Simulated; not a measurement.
# AlSiH (singlet): the correlation ladder at distance Si1–Al2 = 3.308 Å, cc-pVDZ, part 2 of 2

Gaussian basis; cc-pVDZ, core rule «outside noble gas», up to 10 orbitals frozen. The steps go on from the part before.

### Step 11. CCSDTQ on UHF

Input file in.yaml:

```yaml
crystal:
  periodic: [false, false, false]
  atoms:
    - {symbol: Si, position_ang: [0.000000, 0.000000, 2.736935]}
    - {symbol: Al, position_ang: [0.000000, 0.000000, -0.571065]}
    - {symbol: H, position_ang: [0.000000, 0.000000, -2.165871]}
basis:
  gaussian: {orbitals: cc-pVDZ}
magnetization: {spin_polarized: true, initial_magnetization: 0}
correlation: {method: ccsdtq, electrons: outside_noble_gas}
```

Command:

```sh
$ dft run in.yaml --threads 2 --pin off --events-out ev --progress --plain --max-ram 31488MiB --backend cuda --devices 0, --max-vram 37GiB
```

The log of the run, cut to the lines that bear on the results:

```text
Functional definition: HF
  name "HF"
  cite "Fock, Z. Phys. 61, 126 (1930) doi:10.1007/BF01340294"
  parent pbe
[...]
743 factors; integrals over basis functions are off by at most 2.2e-7 eV
[...]
mean field -14457.52229651 eV, -531.3041447363 hartree, gradient 2.0e-6 eV, S^2 1.029331; 34 other end points of the search recorded, 0 dependent functions left out
determinant -14457.52229651 eV, -531.3041447363 hartree, with singles and doubles -14461.34518187 eV, -531.4446331820 hartree
determinant -14456.98258458 eV, -531.2843106885 hartree, with singles and doubles -14460.73302532 eV, -531.4221368436 hartree
determinant -14456.82560872 eV, -531.2785419322 hartree, with singles and doubles -14460.69157749 eV, -531.4206136639 hartree
determinant -14456.75476811 eV, -531.2759385877 hartree, with singles and doubles -14461.06339885 eV, -531.4342778470 hartree
[...]
determinant -14457.52229651 eV, -531.3041447363 hartree, with singles and doubles -14461.36720521 eV, -531.4454425247 hartree
determinant -14456.75476811 eV, -531.2759385877 hartree, with singles and doubles -14461.19118077 eV, -531.4389737460 hartree
determinant -14454.57136732 eV, -531.1957000885 hartree, with singles and doubles -14459.03827891 eV, -531.3598560618 hartree
10 core orbitals not correlated: weight in the atoms' cores, before any rotation towards them, 1.000 or more for the frozen orbitals, at most 0.000 for the correlated occupied ones
reference -14457.52229651 eV, -531.3041447363 hartree; 4, 4 occupied and 27, 27 virtual orbitals, 743 factors
second order -2.68283309 eV of doubles, -0.00000000 eV of singles
cycle   1  -3.37057299 eV  change   -6.9e-1 eV  update   9.6e-2
[...]
cycle  39  -4.34473670 eV  change    7.3e-7 eV  update   9.2e-7
WARN: the results are in doubt because among natural orbitals full CI differs from the method by +0.901 eV
Total energy: -14461.86703322 eV, -531.4638108652 hartree
In doubt: among natural orbitals full CI differs from the method by +0.901 eV
```

It took 22 s on 1 × H100 (card shared with other runs) with 2 threads of AMD EPYC 7R13, shared host; peak host memory 0.84 GiB.

From the report: ⟨S²⟩ of the determinant 1.029 (pure singlet: 0.00); correlation -4.3447 eV; T1 0.035; largest double amplitude 0.69. The determinant is far from a pure spin state, so its energy mixes those of several spin states (harmless only where they are near-degenerate, as at dissociation). The program marks this result as in doubt; its last lines say why.

### Step 12. CASSCF and MRCISD+Q, 2 electrons in 2 orbitals

in.yaml, as its differences from that of step 11:

```diff
@@ -8,3 +8,2 @@
   gaussian: {orbitals: cc-pVDZ}
-magnetization: {spin_polarized: true, initial_magnetization: 0}
-correlation: {method: ccsdtq, electrons: outside_noble_gas}
+correlation: {method: fic_mrcisd_q, electrons: outside_noble_gas, active_space: {window: {electrons: 2, orbitals: 2}}}
```

Command:

```sh
$ dft run in.yaml --threads 1 --pin off --events-out ev --progress --plain --max-ram 3498MiB --backend cpu
```

The log of the run:

```text
Functional definition: HF
  name "HF"
  cite "Fock, Z. Phys. 61, 126 (1930) doi:10.1007/BF01340294"
  parent pbe
  exchange = exact_x
  correlation = 0
409 factors; integrals over basis functions are off by at most 1.1e-3 eV
mean field evaluation 1: about -14455.7355 eV, gradient 7.0e0 eV
mean field evaluation 2: about -14455.7362 eV, gradient 7.0e0 eV
mean field evaluation 4: about -14456.2562 eV, gradient 9.2e-1 eV
mean field evaluation 8: about -14456.2785 eV, gradient 4.0e-3 eV
mean field evaluation 16: about -14456.2784 eV, gradient 5.4e-2 eV
mean field evaluation 32: about -14449.8684 eV, gradient 9.7e-7 eV
mean field evaluation 64: about -14455.3991 eV, gradient 3.5e0 eV
mean field evaluation 96: about -14449.8664 eV, gradient 2.1e-2 eV
mean field -14456.27852424 eV, -531.2584369481 hartree, gradient 6.4e-6 eV, S^2 0.000000; 9 other end points of the search recorded, 0 dependent functions left out; unrestricted orbitals would lower it
reference -14456.27852424 eV, -531.2584369481 hartree; 14, 14 occupied and 27, 27 virtual orbitals, 409 factors
state -14456.75819891 eV, -531.2760646674 hartree
contracted CI cycle   1: correlation 0.00000000 eV, 0.0000000000 hartree, residual 1.17e1 eV
contracted CI cycle   2: correlation -3.58340941 eV, -0.1316878668 hartree, residual 1.99e0 eV
contracted CI cycle   3: correlation -3.71693869 eV, -0.1365949774 hartree, residual 6.57e-1 eV
contracted CI cycle   4: correlation -3.73498440 eV, -0.1372581450 hartree, residual 3.25e-1 eV
contracted CI cycle   5: correlation -3.74040417 eV, -0.1374573179 hartree, residual 2.11e-1 eV
contracted CI cycle   6: correlation -3.74239983 eV, -0.1375306571 hartree, residual 1.19e-1 eV
contracted CI cycle   7: correlation -3.74280540 eV, -0.1375455614 hartree, residual 4.20e-2 eV
contracted CI cycle   8: correlation -3.74285788 eV, -0.1375474899 hartree, residual 1.20e-2 eV
contracted CI cycle   9: correlation -3.74286216 eV, -0.1375476476 hartree, residual 3.69e-3 eV
contracted CI cycle  10: correlation -3.74286252 eV, -0.1375476608 hartree, residual 1.19e-3 eV
contracted CI cycle  11: correlation -3.74286257 eV, -0.1375476623 hartree, residual 3.87e-4 eV
contracted CI cycle   1: correlation 0.00000000 eV, 0.0000000000 hartree, residual 1.17e1 eV
contracted CI cycle   2: correlation -3.58340941 eV, -0.1316878668 hartree, residual 1.99e0 eV
contracted CI cycle   3: correlation -3.71693869 eV, -0.1365949774 hartree, residual 6.57e-1 eV
contracted CI cycle   4: correlation -3.73498440 eV, -0.1372581450 hartree, residual 3.25e-1 eV
contracted CI cycle   5: correlation -3.74040417 eV, -0.1374573179 hartree, residual 2.11e-1 eV
contracted CI cycle   6: correlation -3.74239983 eV, -0.1375306571 hartree, residual 1.19e-1 eV
contracted CI cycle   7: correlation -3.74280540 eV, -0.1375455614 hartree, residual 4.20e-2 eV
contracted CI cycle   8: correlation -3.74285788 eV, -0.1375474899 hartree, residual 1.20e-2 eV
contracted CI cycle   9: correlation -3.74286216 eV, -0.1375476476 hartree, residual 3.69e-3 eV
contracted CI cycle  10: correlation -3.74286252 eV, -0.1375476608 hartree, residual 1.19e-3 eV
contracted CI cycle  11: correlation -3.74286257 eV, -0.1375476623 hartree, residual 3.87e-4 eV
state -14456.75819891 eV, -531.2760646674 hartree; corrected -14461.03242798 eV, -531.4331396886 hartree
state -14456.71728282 eV, -531.2745610289 hartree
contracted CI cycle   1: correlation 0.00000000 eV, 0.0000000000 hartree, residual 1.13e1 eV
contracted CI cycle   2: correlation -3.32764395 eV, -0.1222886596 hartree, residual 2.27e0 eV
contracted CI cycle   3: correlation -3.50766570 eV, -0.1289043370 hartree, residual 1.00e0 eV
contracted CI cycle   4: correlation -3.55650484 eV, -0.1306991423 hartree, residual 7.13e-1 eV
contracted CI cycle   5: correlation -3.58144818 eV, -0.1316157931 hartree, residual 5.25e-1 eV
contracted CI cycle   6: correlation -3.59240366 eV, -0.1320183996 hartree, residual 2.81e-1 eV
contracted CI cycle   7: correlation -3.59521528 eV, -0.1321217246 hartree, residual 1.28e-1 eV
contracted CI cycle   8: correlation -3.59586478 eV, -0.1321455931 hartree, residual 7.40e-2 eV
contracted CI cycle   9: correlation -3.59611610 eV, -0.1321548293 hartree, residual 5.22e-2 eV
contracted CI cycle  10: correlation -3.59625784 eV, -0.1321600380 hartree, residual 3.75e-2 eV
contracted CI cycle  11: correlation -3.59631980 eV, -0.1321623150 hartree, residual 1.97e-2 eV
contracted CI cycle  12: correlation -3.59633275 eV, -0.1321627910 hartree, residual 9.07e-3 eV
contracted CI cycle  13: correlation -3.59633569 eV, -0.1321628988 hartree, residual 4.24e-3 eV
contracted CI cycle  14: correlation -3.59633638 eV, -0.1321629243 hartree, residual 2.27e-3 eV
contracted CI cycle  15: correlation -3.59633658 eV, -0.1321629315 hartree, residual 1.14e-3 eV
contracted CI cycle  16: correlation -3.59633662 eV, -0.1321629332 hartree, residual 5.41e-4 eV
state -14456.71728282 eV, -531.2745610289 hartree; corrected -14460.91322435 eV, -531.4287590358 hartree
state -14456.75819891 eV, -531.2760646674 hartree; corrected -14461.03242798 eV, -531.4331396886 hartree
state -14456.66603272 eV, -531.2726776224 hartree
contracted CI cycle   1: correlation 0.00000000 eV, 0.0000000000 hartree, residual 1.14e1 eV
contracted CI cycle   2: correlation -3.39627292 eV, -0.1248107277 hartree, residual 2.08e0 eV
contracted CI cycle   3: correlation -3.55980518 eV, -0.1308204273 hartree, residual 8.37e-1 eV
contracted CI cycle   4: correlation -3.59215075 eV, -0.1320091051 hartree, residual 4.53e-1 eV
contracted CI cycle   5: correlation -3.60344294 eV, -0.1324240854 hartree, residual 2.88e-1 eV
contracted CI cycle   6: correlation -3.60730799 eV, -0.1325661235 hartree, residual 1.56e-1 eV
contracted CI cycle   7: correlation -3.60819820 eV, -0.1325988383 hartree, residual 6.64e-2 eV
contracted CI cycle   8: correlation -3.60837096 eV, -0.1326051870 hartree, residual 3.54e-2 eV
contracted CI cycle   9: correlation -3.60842295 eV, -0.1326070976 hartree, residual 2.11e-2 eV
contracted CI cycle  10: correlation -3.60844437 eV, -0.1326078848 hartree, residual 1.42e-2 eV
contracted CI cycle  11: correlation -3.60845311 eV, -0.1326082059 hartree, residual 8.30e-3 eV
contracted CI cycle  12: correlation -3.60845584 eV, -0.1326083064 hartree, residual 4.10e-3 eV
contracted CI cycle  13: correlation -3.60845641 eV, -0.1326083273 hartree, residual 1.87e-3 eV
contracted CI cycle  14: correlation -3.60845654 eV, -0.1326083320 hartree, residual 8.01e-4 eV
state -14456.66603272 eV, -531.2726776224 hartree; corrected -14460.84410619 eV, -531.4262189903 hartree
state -14456.75819891 eV, -531.2760646674 hartree; corrected -14461.03242798 eV, -531.4331396886 hartree
the orbitals are reached from a further start. From the first start the search ends at -14456.71723276 eV, -531.2745591889 hartree
Total energy: -14461.03242798 eV, -531.4331396886 hartree
```

It took 2.7 s on 1 thread of AMD EPYC 7R13, shared host.

From the report: 2 determinants; active occupations 1.00, 1.00.

### Step 13. CASSCF and NEVPT2, 2 electrons in 2 orbitals

in.yaml, as its differences from that of step 12:

```diff
@@ -8,2 +8,2 @@
   gaussian: {orbitals: cc-pVDZ}
-correlation: {method: fic_mrcisd_q, electrons: outside_noble_gas, active_space: {window: {electrons: 2, orbitals: 2}}}
+correlation: {method: sc_nevpt2, electrons: outside_noble_gas, active_space: {window: {electrons: 2, orbitals: 2}}}
```

The command is unchanged.

The log of the run, cut to the lines that bear on the results:

```text
Functional definition: HF
  name "HF"
  cite "Fock, Z. Phys. 61, 126 (1930) doi:10.1007/BF01340294"
  parent pbe
[...]
409 factors; integrals over basis functions are off by at most 1.1e-3 eV
[...]
mean field -14456.27852424 eV, -531.2584369481 hartree, gradient 6.4e-6 eV, S^2 0.000000; 9 other end points of the search recorded, 0 dependent functions left out; unrestricted orbitals would lower it
reference -14456.27852424 eV, -531.2584369481 hartree; 14, 14 occupied and 27, 27 virtual orbitals, 409 factors
state -14456.75819891 eV, -531.2760646674 hartree
state -14456.75819891 eV, -531.2760646674 hartree; corrected -14459.83516115 eV, -531.3891409440 hartree
state -14456.71728282 eV, -531.2745610289 hartree
state -14456.71728282 eV, -531.2745610289 hartree; corrected -14459.45008369 eV, -531.3749896084 hartree
state -14456.75819891 eV, -531.2760646674 hartree; corrected -14459.83516115 eV, -531.3891409440 hartree
state -14456.66603272 eV, -531.2726776224 hartree
state -14456.66603272 eV, -531.2726776224 hartree; corrected -14459.40015545 eV, -531.3731547792 hartree
state -14456.75819891 eV, -531.2760646674 hartree; corrected -14459.83516115 eV, -531.3891409440 hartree
the orbitals are reached from a further start. From the first start the search ends at -14456.71723276 eV, -531.2745591889 hartree
Total energy: -14459.83516115 eV, -531.3891409440 hartree
```

Wall time 2.4 s (1 thread of AMD EPYC 7R13, shared host).

From the report: 2 determinants; active occupations 1.00, 1.00.

### Step 14. CASSCF and MRCISD+Q, 8 electrons in 9 orbitals

in.yaml, as its differences from that of step 13:

```diff
@@ -8,2 +8,2 @@
   gaussian: {orbitals: cc-pVDZ}
-correlation: {method: sc_nevpt2, electrons: outside_noble_gas, active_space: {window: {electrons: 2, orbitals: 2}}}
+correlation: {method: fic_mrcisd_q, electrons: outside_noble_gas, active_space: {window: {electrons: 8, orbitals: 9}, shells: [{species: Al, l: s, shell: 3}, {species: Al, l: p, shell: 3}, {species: H, l: s, shell: 1}, {species: Si, l: s, shell: 3}, {species: Si, l: p, shell: 3}]}}
```

Same command.

The log of the run, cut to the lines that bear on the results:

```text
Functional definition: HF
  name "HF"
  cite "Fock, Z. Phys. 61, 126 (1930) doi:10.1007/BF01340294"
  parent pbe
[...]
743 factors; integrals over basis functions are off by at most 2.2e-7 eV
[...]
mean field -14456.27853854 eV, -531.2584374738 hartree, gradient 8.9e-6 eV, S^2 0.000000; 9 other end points of the search recorded, 0 dependent functions left out; unrestricted orbitals would lower it
reference -14456.27853854 eV, -531.2584374738 hartree; 14, 14 occupied and 27, 27 virtual orbitals, 743 factors
state -14458.42603389 eV, -531.3373564723 hartree
contracted CI cycle   1: correlation 0.00000000 eV, 0.0000000000 hartree, residual 9.68e0 eV
contracted CI cycle   2: correlation -2.38640544 eV, -0.0876987825 hartree, residual 2.23e0 eV
contracted CI cycle   3: correlation -2.50788133 eV, -0.0921629391 hartree, residual 4.97e-1 eV
[...]
contracted CI cycle   8: correlation -2.51422693 eV, -0.0923961353 hartree, residual 6.87e-4 eV
contracted CI cycle   1: correlation 0.00000000 eV, 0.0000000000 hartree, residual 9.68e0 eV
contracted CI cycle   2: correlation -2.38640544 eV, -0.0876987825 hartree, residual 2.23e0 eV
contracted CI cycle   3: correlation -2.50788133 eV, -0.0921629391 hartree, residual 4.97e-1 eV
contracted CI cycle   4: correlation -2.51379857 eV, -0.0923803936 hartree, residual 1.30e-1 eV
contracted CI cycle   5: correlation -2.51419470 eV, -0.0923949509 hartree, residual 3.53e-2 eV
contracted CI cycle   6: correlation -2.51422429 eV, -0.0923960383 hartree, residual 1.02e-2 eV
contracted CI cycle   7: correlation -2.51422677 eV, -0.0923961295 hartree, residual 2.55e-3 eV
contracted CI cycle   8: correlation -2.51422693 eV, -0.0923961353 hartree, residual 6.87e-4 eV
state -14458.42603389 eV, -531.3373564723 hartree; corrected -14461.13806947 eV, -531.4370219416 hartree
Total energy: -14461.13806947 eV, -531.4370219416 hartree
Checks for a lower state left out: starts, orbital_swaps
```

Wall time 8.5 s (1 thread of AMD EPYC 7R13, shared host); peak memory 0.37 GiB.

From the report: 3,880 determinants; active occupations 1.97, 1.97, 1.84, 0.95, 0.95, 0.12, 0.09, 0.09, 0.02.

### Step 15. CASSCF and NEVPT2, 8 electrons in 9 orbitals

Input file in.yaml:

```yaml
crystal:
  periodic: [false, false, false]
  atoms:
    - {symbol: Si, position_ang: [0.000000, 0.000000, 2.736935]}
    - {symbol: Al, position_ang: [0.000000, 0.000000, -0.571065]}
    - {symbol: H, position_ang: [0.000000, 0.000000, -2.165871]}
basis:
  gaussian: {orbitals: cc-pVDZ}
correlation: {method: sc_nevpt2, electrons: outside_noble_gas, active_space: {window: {electrons: 8, orbitals: 9}, shells: [{species: Al, l: s, shell: 3}, {species: Al, l: p, shell: 3}, {species: H, l: s, shell: 1}, {species: Si, l: s, shell: 3}, {species: Si, l: p, shell: 3}]}}
```

Launched as before.

The log of the run, cut to the lines that bear on the results:

```text
Functional definition: HF
  name "HF"
  cite "Fock, Z. Phys. 61, 126 (1930) doi:10.1007/BF01340294"
  parent pbe
[...]
743 factors; integrals over basis functions are off by at most 2.2e-7 eV
[...]
mean field -14456.27853854 eV, -531.2584374738 hartree, gradient 8.9e-6 eV, S^2 0.000000; 9 other end points of the search recorded, 0 dependent functions left out; unrestricted orbitals would lower it
reference -14456.27853854 eV, -531.2584374738 hartree; 14, 14 occupied and 27, 27 virtual orbitals, 743 factors
state -14458.42603389 eV, -531.3373564723 hartree
state -14458.42603389 eV, -531.3373564723 hartree; corrected -14460.36428555 eV, -531.4085859069 hartree
Total energy: -14460.36428555 eV, -531.4085859069 hartree
Checks for a lower state left out: starts, orbital_swaps
```

Run time: 6 s. Hardware: 1 thread of AMD EPYC 7R13, shared host.

From the report: 3,880 determinants; active occupations 1.97, 1.97, 1.84, 0.95, 0.95, 0.12, 0.09, 0.09, 0.02.

### Step 16. Full CI

Input file in.yaml:

```yaml
crystal:
  periodic: [false, false, false]
  atoms:
    - {symbol: Si, position_ang: [0.000000, 0.000000, 2.736935]}
    - {symbol: Al, position_ang: [0.000000, 0.000000, -0.571065]}
    - {symbol: H, position_ang: [0.000000, 0.000000, -2.165871]}
basis:
  gaussian: {orbitals: cc-pVDZ}
correlation: {method: fci, electrons: outside_noble_gas}
```

Command:

```sh
$ dft run in.yaml --threads 2 --pin off --events-out ev --progress --plain --max-ram 31488MiB --backend cuda --devices 0, --max-vram 37GiB
```

The log of the run, cut to the lines that bear on the results:

```text
Functional definition: HF
  name "HF"
  cite "Fock, Z. Phys. 61, 126 (1930) doi:10.1007/BF01340294"
  parent pbe
[...]
743 factors; integrals over basis functions are off by at most 2.2e-7 eV
[...]
mean field -14456.27853854 eV, -531.2584374738 hartree, gradient 8.9e-6 eV, S^2 0.000000; 9 other end points of the search recorded, 0 dependent functions left out; unrestricted orbitals would lower it
unrestricted determinant -14457.52229651 eV, -531.3041447362 hartree, S^2 1.0293
10 core orbitals not correlated: weight in the atoms' cores, before any rotation towards them, 1.000 or more for the frozen orbitals, at most 0.000 for the correlated occupied ones
reference -14456.27853854 eV, -531.2584374738 hartree; 4, 4 occupied and 27, 27 virtual orbitals, 743 factors
state -14461.11886548 eV, -531.4363162081 hartree
Total energy: -14461.11886548 eV, -531.4363162081 hartree
```

Wall time 30 s (1 × H100 (card shared with other runs) with 2 threads of AMD EPYC 7R13, shared host); peak host memory 0.83 GiB.

From the report: 247,513,357 determinants, symmetry A1.

### Step 17. How many determinants matter

Natural occupations of the FCI state about the gap (report; correlated orbitals 1 to 10): 1.947, 1.922, 1.813, 0.939, 0.914, 0.136, 0.095, 0.093, 0.025, 0.017. The count of effectively unpaired electrons, Σ n²(2 − n)², is 2.26; a single determinant of this spin has 0.

### Step 18. Misses and costs

The yardstick is full CI for this spin, exact in this basis with these frozen cores. Rows without a time come out of other runs: HF, MP2 and CCSD of CCSD(T), CCSDT of CCSDT(Q), CASSCF and MRCISD of the multireference runs.

Differences are taken before rounding.

| method | energy from the lowest RHF (kcal/mol) | from FCI (kcal/mol) | time |
| --- | --- | --- | --- |
| RHF | 0.00 | +111.62 |  |
| RMP2 | -72.50 | +39.12 |  |
| CISD | -90.63 | +20.99 | 0.94 s |
| RCCSD | -101.65 | +9.97 |  |
| RCCSD(T) | -106.41 | +5.21 | 2.7 s |
| BCCD(T) | -106.01 | +5.61 | 2.8 s |
| RCCSDT | -109.44 | +2.18 |  |
| CISDTQ | -108.42 | +3.20 | 3.4 s (GPU) |
| RCCSDT(Q) | -111.22 | +0.41 | 5.5 s |
| RCCSDTQ | -111.47 | +0.15 | 8 s (GPU) |
| CASSCF pair | -11.06 | +100.56 |  |
| NEVPT2 pair | -82.02 | +29.60 | 2.4 s |
| MRCISD pair | -97.37 | +14.25 |  |
| MRCISD+Q pair | -109.63 | +1.99 | 2.7 s |
| CASSCF valence | -49.52 | +62.10 |  |
| NEVPT2 valence | -94.22 | +17.40 | 6 s |
| MRCISD valence | -107.50 | +4.12 |  |
| MRCISD+Q valence | -112.06 | -0.44 | 8.5 s |
| FCI | -111.62 | 0 | 30 s (GPU) |

Some runs used a GPU and others CPU threads alone; cost is compared among the CPU runs only.

Among the levels timed on like hardware, those that no quicker one beats, quickest first: CISD (0.94 s, +20.99 kcal/mol); MRCISD+Q pair (2.7 s, +1.99 kcal/mol); RCCSDT(Q) (5.5 s, +0.41 kcal/mol).

Left out of the table: UHF, UMP2, UCCSD, UCCSD(T), UCCSDT, UCCSDT(Q), UCCSDTQ (another determinant or state than the rows shown).


### Step 19. Summary of results

The summary covers parts 1 to 2.

| quantity | value |
| --- | --- |
| FCI below the RHF energy | -4.8403 eV |
| RMP2 from FCI | +39.12 kcal/mol |
| RCCSD from FCI | +9.97 kcal/mol |
| RCCSD(T) from FCI | +5.21 kcal/mol |
| RCCSDT(Q) from FCI | +0.41 kcal/mol |
| NEVPT2 pair from FCI | +29.60 kcal/mol |
| MRCISD+Q pair from FCI | +1.99 kcal/mol |
| NEVPT2 valence from FCI | +17.40 kcal/mol |
| levels within 1 kcal/mol (43 meV) | RCCSDT(Q), RCCSDTQ, MRCISD+Q valence |
| T1 diagnostic | 0.059 |
| effectively unpaired electrons | 2.26 |

RCCSD(T) misses by +5.21 kcal/mol, 4.7 % of the correlation energy. MRCISD+Q valence falls below full CI: the +Q correction isn't variational, and the cores differ from full CI's. The occupations show strong static correlation (2.3 unpaired electrons where one determinant has 0). Of the multireference levels listed MRCISD+Q valence comes nearest in total energy (-0.44 kcal/mol), which doesn't show that its space is the better one. These misses are within one basis, not against nature.

For cost: RCCSDT(Q) gets within 0.41 kcal/mol in 5.5 s; the quickest level in the cost chart, CISD, takes 0.94 s and misses by 20.99 kcal/mol.
